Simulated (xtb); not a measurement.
xtb input (GFN1-xTB):

```bash
xtb mol.xyz --gfn 1 --sp --chrg 1 --uhf 1
```
mol.xyz:
```
4

P      0.00032744     0.00049281     0.06308582
H     -0.03026407     1.34802484    -0.32583010
H      1.18225281    -0.65296472    -0.31649250
H     -1.15690038    -0.70245221    -0.30396469
```

Output:

```
-----------------------------------------------------------
     |                   =====================                   |
     |                           x T B                           |
     |                   =====================                   |
     |                         S. Grimme                         |
     |          Mulliken Center for Theoretical Chemistry        |
     |                    University of Bonn                     |
      -----------------------------------------------------------

   xtb is free software: you can redistribute it and/or modify it under
   the terms of the GNU Lesser General Public License as published by
   the Free Software Foundation, either version 3 of the License, or
   (at your option) any later version.

   xtb is distributed in the hope that it will be useful,
   but WITHOUT ANY WARRANTY; without even the implied warranty of
   MERCHANTABILITY or FITNESS FOR A PARTICULAR PURPOSE.  See the
   GNU Lesser General Public License for more details.

   Cite this work as:
   * C. Bannwarth, E. Caldeweyher, S. Ehlert, A. Hansen, P. Pracht,
     J. Seibert, S. Spicher, S. Grimme, WIREs Comput. Mol. Sci., 2020, 11,
     e01493. DOI: 10.1002/wcms.1493

   for GFN2-xTB:
   * C. Bannwarth, S. Ehlert and S. Grimme., J. Chem. Theory Comput., 2019,
     15, 1652-1671. DOI: 10.1021/acs.jctc.8b01176
   for GFN1-xTB:
   * S. Grimme, C. Bannwarth, P. Shushkov, J. Chem. Theory Comput., 2017,
     13, 1989-2009. DOI: 10.1021/acs.jctc.7b00118
   for GFN0-xTB:
   * P. Pracht, E. Caldeweyher, S. Ehlert, S. Grimme, ChemRxiv, 2019, preprint.
     DOI: 10.26434/chemrxiv.8326202.v1
   for GFN-FF:
   * S. Spicher and S. Grimme, Angew. Chem. Int. Ed., 2020, 59, 15665-15673.
     DOI: 10.1002/anie.202004239

   for ALPB and GBSA implicit solvation:
   * S. Ehlert, M. Stahn, S. Spicher, S. Grimme, J. Chem. Theory Comput.,
     2021, 17, 4250-4261. DOI: 10.1021/acs.jctc.1c00471

   for ddCOSMO and CPCM-X implicit solvation:
   * M. Stahn, S. Ehlert, S. Grimme, J. Phys. Chem. A,
     2023, XX, XXXX-XXXX. DOI: 10.1021/acs.jpca.3c04382

   for DFT-D4:
   * E. Caldeweyher, C. Bannwarth and S. Grimme, J. Chem. Phys., 2017,
     147, 034112. DOI: 10.1063/1.4993215
   * E. Caldeweyher, S. Ehlert, A. Hansen, H. Neugebauer, S. Spicher,
     C. Bannwarth and S. Grimme, J. Chem. Phys., 2019, 150, 154122.
     DOI: 10.1063/1.5090222
   * E. Caldeweyher, J.-M. Mewes, S. Ehlert and S. Grimme, Phys. Chem. Chem. Phys.
     2020, 22, 8499-8512. DOI: 10.1039/D0CP00502A

   for sTDA-xTB:
   * S. Grimme and C. Bannwarth, J. Chem. Phys., 2016, 145, 054103.
     DOI: 10.1063/1.4959605

   in the mass-spec context:
   * V. Asgeirsson, C. Bauer and S. Grimme, Chem. Sci., 2017, 8, 4879.
     DOI: 10.1039/c7sc00601b
   * J. Koopman and S. Grimme, ACS Omega 2019, 4, 12, 15120-15133.
     DOI: 10.1021/acsomega.9b02011

   for metadynamics refer to:
   * S. Grimme, J. Chem. Theory Comput., 2019, 155, 2847-2862
     DOI: 10.1021/acs.jctc.9b00143

   for SPH calculations refer to:
   * S. Spicher and S. Grimme, J. Chem. Theory Comput., 2021, 17, 1701-1714
     DOI: 10.1021/acs.jctc.0c01306

   for ONIOM refer to:
   * C. Plett, A. Katbashev, S. Ehlert, S. Grimme, M. Bursch,
     Phys. Chem. Chem. Phys., 2023, 25, 17860-17868. DOI: 10.1039/D3CP02178E

   for DIPRO refer to:
   * J. Kohn, N. Gildemeister, S. Grimme, D. Fazzi, A. Hansen,
     J. Chem. Phys., 2023, just accepted.

   for PTB refer to:
   * S. Grimme, M. Mueller, A. Hansen, J. Chem. Phys., 2023, 158, 124111.
     DOI: 10.1063/5.0137838

   with help from (in alphabetical order)
   P. Atkinson, C. Bannwarth, F. Bohle, G. Brandenburg, E. Caldeweyher
   M. Checinski, S. Dohm, S. Ehlert, S. Ehrlich, I. Gerasimov, C. Hölzer
   A. Katbashev, J. Kohn, J. Koopman, C. Lavigne, S. Lehtola, F. März, M. Müller,
   F. Musil, H. Neugebauer, J. Pisarek, C. Plett, P. Pracht, F. Pultar,
   J. Seibert, P. Shushkov, S. Spicher, M. Stahn, M. Steiner, T. Strunk,
   J. Stückrath, T. Rose, and J. Unsleber

   ID    Z sym.   atoms
    1   15 P      1
    2    1 H      2-4

           -------------------------------------------------
          |                Calculation Setup                |
           -------------------------------------------------

           -------------------------------------------------
          |                 G F N 1 - x T B                 |
           -------------------------------------------------

        Reference                      10.1021/acs.jctc.7b00118
      * Hamiltonian:
        H0-scaling (s, p, d)           1.850000    2.250000    2.000000
        zeta-weighting                 0.000000
      * Dispersion:
        s8                             2.400000
        a1                             0.630000
        a2                             5.000000
        s9                             0.000000
      * Repulsion:
        kExp                           1.500000
        rExp                           1.000000
      * Coulomb:
        alpha                          2.000000
        third order                    atomic
        anisotropic                    false
      * Halogen bond correction:
        rad-scale                      1.300000
        damping                        0.440000

          ...................................................
          :                      SETUP                      :
          :.................................................:
          :  # basis functions                  16          :
          :  # atomic orbitals                  15          :
          :  # shells                            9          :
          :  # electrons                         7          :
          :  # halogen bonds                     0          :
          :  max. iterations                   250          :
          :  Hamiltonian                  GFN1-xTB          :
          :  restarted?                      false          :
          :  GBSA solvation                  false          :
          :  PC potential                    false          :
          :  electronic temp.          300.0000000     K    :
          :  accuracy                    1.0000000          :
          :  -> integral cutoff          0.2500000E+02      :
          :  -> integral neglect         0.1000000E-07      :
          :  -> SCF convergence          0.1000000E-05 Eh   :
          :  -> wf. convergence          0.2000000E-04 e    :
          :  Broyden damping             0.4000000          :
          :  net charge                          1          :
          :  unpaired electrons                  1          :
          ...................................................

 iter      E             dE          RMSdq      gap      omega  full diag
   1     -3.6715589 -0.367156E+01  0.124E+00    5.94       0.0  T
   2     -3.6788454 -0.728650E-02  0.726E-01    5.85       1.0  T
   3     -3.6793888 -0.543382E-03  0.387E-01    5.86       1.0  T
   4     -3.6793905 -0.172535E-05  0.467E-03    5.86      10.7  T
   5     -3.6793905 -0.104075E-07  0.244E-03    5.86      20.5  T
   6     -3.6793905 -0.329804E-08  0.242E-05    5.86    2063.7  T
   7     -3.6793905 -0.443601E-11  0.621E-08    5.86  100000.0  T

   *** convergence criteria satisfied after 7 iterations ***

         #    Occupation            Energy/Eh            Energy/eV
      -------------------------------------------------------------
         1        2.0000           -1.1126747             -30.2774
         2        2.0000           -0.8386064             -22.8196
         3        2.0000           -0.8386064             -22.8196
         4        1.0000           -0.7349200             -19.9982 (HOMO)
         5                         -0.5197196             -14.1423 (LUMO)
         6                         -0.5197196             -14.1423
         7                         -0.4994982             -13.5920
         8                         -0.4215172             -11.4701
         9                         -0.4215172             -11.4701
       ...                                ...                  ...
        15                          0.7990054              21.7420
      -------------------------------------------------------------
                  HL-Gap            0.2152004 Eh            5.8559 eV
             Fermi-level           -0.7070415 Eh          -19.2396 eV

 SCC (total)                   0 d,  0 h,  0 min,  0.004 sec
 SCC setup                      ...        0 min,  0.000 sec (  2.673%)
 Dispersion                     ...        0 min,  0.000 sec (  0.835%)
 classical contributions        ...        0 min,  0.000 sec (  0.401%)
 integral evaluation            ...        0 min,  0.001 sec ( 25.881%)
 iterations                     ...        0 min,  0.001 sec ( 32.508%)
 molecular gradient             ...        0 min,  0.001 sec ( 32.877%)
 printout                       ...        0 min,  0.000 sec (  4.338%)

         :::::::::::::::::::::::::::::::::::::::::::::::::::::
         ::                     SUMMARY                     ::
         :::::::::::::::::::::::::::::::::::::::::::::::::::::
         :: total energy              -3.654428000197 Eh    ::
         :: gradient norm              0.016444344850 Eh/a0 ::
         :: HOMO-LUMO gap              5.855900898672 eV    ::
         ::.................................................::
         :: SCC energy                -3.679390534433 Eh    ::
         :: -> electrostatic           0.156047971859 Eh    ::
         :: repulsion energy           0.025469775406 Eh    ::
         :: dispersion energy         -0.000507241170 Eh    ::
         :: halogen bond corr.         0.000000000000 Eh    ::
         :: add. restraining           0.000000000000 Eh    ::
         :: total charge               1.000000000000 e     ::
         :::::::::::::::::::::::::::::::::::::::::::::::::::::

           -------------------------------------------------
          |                Property Printout                |
           -------------------------------------------------

    * Orbital Energies and Occupations

         #    Occupation            Energy/Eh            Energy/eV
      -------------------------------------------------------------
         1        2.0000           -1.1126747             -30.2774
         2        2.0000           -0.8386064             -22.8196
         3        2.0000           -0.8386064             -22.8196
         4        1.0000           -0.7349200             -19.9982 (HOMO)
         5                         -0.5197196             -14.1423 (LUMO)
         6                         -0.5197196             -14.1423
         7                         -0.4994982             -13.5920
         8                         -0.4215172             -11.4701
         9                         -0.4215172             -11.4701
        10                         -0.3619618              -9.8495
        11                         -0.3619618              -9.8495
        12                         -0.3596791              -9.7874
        13                          0.0245217               0.6673
        14                          0.7990054              21.7420
        15                          0.7990054              21.7420
      -------------------------------------------------------------
                  HL-Gap            0.2152004 Eh            5.8559 eV
             Fermi-level           -0.7070415 Eh          -19.2396 eV

  Mulliken/CM5 charges         n(s)   n(p)   n(d)
     1P     0.15803 -0.08991   1.806  2.995  0.041
     2H     0.28066  0.36330   0.719  0.000  0.000
     3H     0.28066  0.36330   0.719  0.000  0.000
     4H     0.28066  0.36330   0.719  0.000  0.000

Wiberg/Mayer (AO) data.
largest (>0.10) Wiberg bond orders for each atom

 ---------------------------------------------------------------------------
Note: The following floating-point exceptions are signalling: IEEE_DENORMAL
normal termination of xtb
     #   Z sym  total        # sym  WBO       # sym  WBO       # sym  WBO
 ---------------------------------------------------------------------------
     1  15 P    2.504 --     3 H    0.835     2 H    0.835     4 H    0.835
     2   1 H    0.918 --     1 P    0.835
     3   1 H    0.918 --     1 P    0.835
     4   1 H    0.918 --     1 P    0.835
 ---------------------------------------------------------------------------

Topologies differ in total number of bonds
Writing topology from bond orders to xtbtopo.mol

 dipole moment from electron density (au)
     X       Y       Z
  -0.0030  -0.0045  -0.5721  total (Debye):    1.454

           -------------------------------------------------
          | TOTAL ENERGY               -3.654428000197 Eh   |
          | GRADIENT NORM               0.016444344850 Eh/α |
          | HOMO-LUMO GAP               5.855900898672 eV   |
           -------------------------------------------------

------------------------------------------------------------------------
------------------------------------------------------------------------
 total:
 SCF:
```
